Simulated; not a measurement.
Q: InAs (zinc blende, F-43m) is relaxed with DFT-PBEsol with PAW potentials. What lattice parameters of the conventional cell result?

A: a = 6.087 Å.

Q: Is it a metal or does it have a gap at this level?

A: No gap at this level.

Measured, for comparison: gap (eV) 0.44 [E0, Γ; static lattice; as given in arXiv:2302.06325] against 0.00; a (Å) 6.047 [static lattice; 0 K; as given in Daniel Mejia-Rodriguez, S. B. Trickey, Physical review. B. (2018), arXiv:1807.09216] against 6.087. The calculation is for a static lattice.

The PBEsol relaxation kept the symmetry of its start. Spin–orbit coupling is left out wherever it is not named.

Potentials: the later of the program's two PAW sets.
